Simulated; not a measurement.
# Rock-salt LiI, enthalpy of formation

Reference value: -1.400 eV/atom (measured, 298 K, copied from a table, unchecked, no zero-point or thermal correction; as tabulated in Wang et al. (2021), doi:10.1038/s41598-021-94550-5).

| level (code) | value (eV/atom) |
|---|---|
| LDA | -1.246 |
| PBE | -1.202 |
| PBE-D4 | -1.225 |
| PBEsol-D3(BJ) | -1.244 |
| rVV10 | ___ |
| r²SCAN | -1.367 |
| r²SCAN-D4 | -1.372 |
| r²SCAN+rVV10 | -1.365 |
| HSE06 | ___ |
| PBE0 | ___ |
| r²SCAN0 | ___ |
| r²SCANh | -1.404 |

Q: Complete the blanks.

A: 
- rVV10, value (eV/atom): -1.236
- HSE06, value (eV/atom): -1.330
- PBE0, value (eV/atom): -1.346
- r²SCAN0, value (eV/atom): -1.451

Differences against the reference: LDA +0.154 eV/atom, PBE +0.198 eV/atom, PBE-D4 +0.175 eV/atom, PBEsol-D3(BJ) +0.156 eV/atom, rVV10 +0.164 eV/atom, r²SCAN +0.033 eV/atom, r²SCAN-D4 +0.028 eV/atom, r²SCAN+rVV10 +0.035 eV/atom, HSE06 +0.070 eV/atom, PBE0 +0.054 eV/atom, r²SCAN0 -0.051 eV/atom, r²SCANh -0.004 eV/atom.

Once the reference is moved by up to 0.030 eV/atom (a margin picked here for doubts on the reference and the settings, and for temperature and zero-point motion) and values within 0.010 eV/atom count as equal, the nearest can be r²SCANh (-0.004 eV/atom), r²SCAN-D4 (+0.028 eV/atom), r²SCAN (+0.033 eV/atom), r²SCAN+rVV10 (+0.035 eV/atom) or r²SCAN0 (-0.051 eV/atom). Farthest off among them: PBE (+0.198 eV/atom). Within 0.3 eV/atom: LDA, PBE, PBE-D4, PBEsol-D3(BJ), rVV10, r²SCAN, r²SCAN-D4, r²SCAN+rVV10, HSE06, PBE0, r²SCAN0, r²SCANh.

The measured value isn't corrected to a static lattice, so vibrations enter the comparison.  Density-functional levels without +SOC have no spin–orbit coupling, which shifts binding energies of heavy elements. PBE: an element that serves as reference has a cell well above its measured volume. Each level is taken at its own relaxed cell. Cutoffs and k meshes differ between the levels. The program's density-functional and Hartree–Fock values are scalar-relativistic unless marked +SOC, with PAW data made under PBE.

Differences are worked out from the printed values.
